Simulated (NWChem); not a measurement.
# HF (hydrogen fluoride): revPBE/cc-pVTZ

What is the vertical singlet–triplet gap of HF (hydrogen fluoride) at revPBE/cc-pVTZ? 

Program for the calculation: NWChem 7.3.0.

1 further run of the same task is left out (set aside as unsound or not needed).

**Measured values to compare with.**

From NIST CCCBDB, for the gas: dipole moment 1.82 D.

How close the calculation comes is told below.

**1. The structure to begin with**

The species is HF (2 atoms), meant as a singlet with charge 0. As SMILES, `F`. The shape is that of a PBE0-D4/def2-TZVP optimisation.

Bond lengths: F1–H2 0.920 Å.

**2. Energy and gradient at revPBE/cc-pVTZ**

Contents of calc.nw:

```
start calc
title "FH"
memory 2200 mb

geometry noautosym nocenter noautoz
  F     -0.390000     0.144600    -0.196400
  H      0.390000    -0.144600     0.196400
end

basis spherical bse
  * library cc-pVTZ
end

dft
  xc revpbe cpbe96
  grid xfine
  convergence energy 1e-08
  iterations 100
  mulliken
  noprint "final vectors analysis"
end

task dft gradient
```

The run is started by

```sh
$ nwchem calc.nw > calc.out
```

The program printed:

```text
[...]
          Wavefunction type:  closed shell.
          No. of atoms     :     2
          No. of electrons :    10
[...]
          Charge           :     0
          Spin multiplicity:     1
[...]
          AO basis - number of functions:    44
[...]
              XC Information
              --------------
                        RevPBE Exchange Functional  1.000
            Perdew 1991 LDA Correlation Functional  1.000 local
           PerdewBurkeErnz. Correlation Functional  1.000 non-local
[...]
 d= 0,ls=0.0,diis     1   -100.4110732418 -1.06D+02  1.07D-02  4.13D-01     0.5
[...]
 d= 0,ls=0.0,diis     7   -100.4475935253 -9.53D-10  1.54D-07  4.27D-10     2.3
         Total DFT energy =     -100.447593525274
      One electron energy =     -150.539959172736
           Coulomb energy =       55.716990478029
    Exchange-Corr. energy =      -10.801577516598
 Nuclear repulsion energy =        5.176952686031
[...]
      Total Density - Mulliken Population Analysis
     ---------------------------------------------
    Atom       Charge   Shell Charges
 -----------   ------   -------------------------------------------------------
    1 F    9     9.31   1.94  0.28  1.03  0.63  1.59  2.34  1.48  0.00  0.01  0.00
    2 H    1     0.69   0.26  0.28  0.03  0.02  0.09  0.01
[...]
  wavefunction    = closed shell
                         DFT ENERGY GRADIENTS
    atom               coordinates                        gradient
                 x          y          z           x          y          z
   1 F      -0.736993   0.273254  -0.371142    0.009461  -0.003508   0.004765
   2 H       0.736993  -0.273254   0.371142   -0.009461   0.003508  -0.004765
[...]
```

Wall time 3.6 s (1 thread of Intel Xeon Platinum 8375C at 2.90GHz (Ice Lake), shared host); peak memory 0.12 GiB.

**3. The triplet: the energy at U-revPBE/cc-pVTZ**

Contents of run.py:

```python
from ase import Atoms
from ase.calculators.nwchem import NWChem

mol = Atoms(['F', 'H'], positions=[
    [-0.390000, 0.144600, -0.196400],
    [0.390000, -0.144600, 0.196400],
])

calc = NWChem(
    label='sp',
    theory='dft',
    memory='2200 mb',
    basis='cc-pVTZ',
    basispar='spherical bse',
    dft={'xc': 'revpbe cpbe96', 'mult': '3', 'grid': 'xfine', 'convergence': 'energy 1e-08', 'iterations': '100', 'mulliken': None},
    task='energy',
)
mol.calc = calc

print("Total energy (eV):", round(mol.get_potential_energy(), 6))
```

The run is started by

```sh
$ export ASE_NWCHEM_COMMAND="nwchem PREFIX.nwi > PREFIX.nwo"
$ python run.py
```

The program printed:

```text
Total energy (eV): -2723.182261
```

The calculator wrote sp.nwi:

```
title "sp"

permanent_dir sp

scratch_dir sp

start sp

geometry units angstrom nocenter noautosym noautoz
  F  -3.9000000000000001e-01 1.4460000000000001e-01 -1.9639999999999999e-01
  H  3.9000000000000001e-01 -1.4460000000000001e-01 1.9639999999999999e-01
end

memory 2200 mb

basis spherical bse noprint
   * library cc-pVTZ
end

dft
  xc revpbe cpbe96
  mult 3
  grid xfine
  convergence energy 1e-08
  iterations 100
  mulliken
end

task dft energy
```

sp.nwo:

```text
Northwest Computational Chemistry Package (NWChem) 7.3.0
             --------------------------------------------------------

           Job information
           ---------------

    nwchem branch   = 7.3.0
    use scalapack   = T
    input           = sp.nwi
    prefix          = sp.
    data base       = sp/sp.db
    status          = startup
    nproc           =        1

           Memory information
           ------------------

    heap     =     72089598 doubles =      550.0 Mbytes
    stack    =     72089595 doubles =      550.0 Mbytes
    global   =    144179200 doubles =     1100.0 Mbytes (distinct from heap & stack)
    total    =    288358393 doubles =     2200.0 Mbytes
    verify   = yes
    hardfail = no

           Directory information
           ---------------------

  0 permanent = sp
  0 scratch   = sp

                                NWChem Input Module
                                -------------------

                                        sp
                                        --

 Scaling coordinates for geometry "geometry" by  1.889725989
 (inverse scale =  0.529177249)

                             Geometry "geometry" -> ""
                             -------------------------

 Output coordinates in angstroms (scale by  1.889725989 to convert to a.u.)

  No.       Tag          Charge          X              Y              Z
 ---- ---------------- ---------- -------------- -------------- --------------
    1 F                    9.0000    -0.39000000     0.14460000    -0.19640000
    2 H                    1.0000     0.39000000    -0.14460000     0.19640000

      Atomic Mass
      -----------

      F                 18.998400
      H                  1.007825

 Effective nuclear repulsion energy (a.u.)       5.1769526860

            Nuclear Dipole moment (a.u.)
[... 40 lines left out ...]
  convergence criterion.
[... 16 lines left out ...]
          Convergence on density requested:  1.00D-05
[... 19 lines left out ...]
          Spatial weights used:  Erf1
[... 3 lines left out ...]
          Convergence aids based upon iterative change in
[... 77 lines left out ...]
         Total DFT energy =     -100.075103082448
[... 1 line left out ...]
           Coulomb energy =       53.440489762008
[... 1 line left out ...]
 Nuclear repulsion energy =        5.176952686031
[... 332 lines left out ...]
                     DFT Final Beta Molecular Orbital Analysis
[... 353 lines left out ...]
     ------------------------------------------
      Spin Density - Lowdin Population Analysis
     ------------------------------------------

    Atom       Charge   Shell Charges
 -----------   ------   -------------------------------------------------------
    1 F    9     1.05  -0.00  0.02  0.03 -0.00  0.38  0.45  0.17  0.00  0.01  0.00
    2 H    1     0.95   0.02  0.10  0.61  0.03  0.15  0.04

   alpha - beta orbital overlaps
   -----------------------------

   alpha      1      2      3      4      5      6      7      8      9     10
    beta      1      2      3      5      4      6      7      8     10      9
 overlap   1.000  1.000  1.000  0.998  1.000  0.998  0.998  0.999  0.997  0.986

   alpha     11     12     13     14     15     16     17     18     19     20
    beta     12     11     13     14     15     16     17     19     18     20
 overlap   0.999  0.986  0.995  0.994  1.000  0.994  0.995  1.000  1.000  0.999

   alpha     21     22     23     24     25     26     27     28     29     30
    beta     21     22     24     23     27     26     25     30     28     29
 overlap   1.000  1.000  0.999  0.994  0.999  0.999  0.994  0.999  0.999  1.000

   alpha     31     32     33     34     35     36     37     38     39     40
    beta     31     32     33     34     35     37     36     38     40     39
 overlap   0.999  1.000  0.999  1.000  0.999  0.999  1.000  0.999  0.996  1.000

   alpha     41     42     43     44
    beta     42     41     43     44
 overlap   1.000  1.000  0.997  1.000

     --------------------------
     Expectation value of S2:
     --------------------------
      <S2> =      2.0012 (Exact =     2.0000)

 center of mass
 --------------
 x =  -0.66274024 y =   0.24572369 z =  -0.33374919

 moments of inertia (a.u.)
 ------------------
           0.813169549432           0.770952406717          -1.047130378142
           0.770952406717           2.606656335921           0.388243724819
          -1.047130378142           0.388243724819           2.365177648086

     Multipole analysis of the density
     ---------------------------------

     L   x y z        total         alpha         beta         nuclear
     -   - - -        -----         -----         ----         -------
     0   0 0 0     -0.000000     -6.000000     -4.000000     10.000000

     1   1 0 0     -0.789796      2.399339      2.706810     -5.895945
[... 8 lines of this table left out ...]
     2   0 0 2     -5.748811     -5.047466     -2.078810      1.377465

 Task  times  cpu:        3.4s     wall:        3.4s
 Total times  cpu:        3.4s     wall:        3.4s
```

It took 4.5 s on 1 thread of Intel Xeon Platinum 8375C at 2.90GHz (Ice Lake), shared host; peak memory 0.11 GiB.

**4. What came out**

At revPBE/cc-pVTZ:

```
                                        quantity          value
                           singlet: total energy  -100.44759 Eh
                          singlet: dipole moment         1.76 D
               singlet: largest force on an atom     0.574 eV/Å
                           triplet: total energy  -100.07510 Eh
                          triplet: dipole moment         2.37 D
     triplet: HOMO energy (highest over α and β)       -1.96 eV
                                   triplet: ⟨S²⟩          2.001
vertical energy of the triplet above the singlet      10.136 eV
```

What this shows: At this shape the triplet lies 10.14 eV (234 kcal/mol) above the singlet. The largest force (singlet) is 0.57 eV/Å: the shape isn't a stationary point for this species at this level. At revPBE/cc-pVTZ: Experiment gives 1.82 D for the dipole moment (NIST CCCBDB), so the computed value is 0.06 D (3 %) too low.
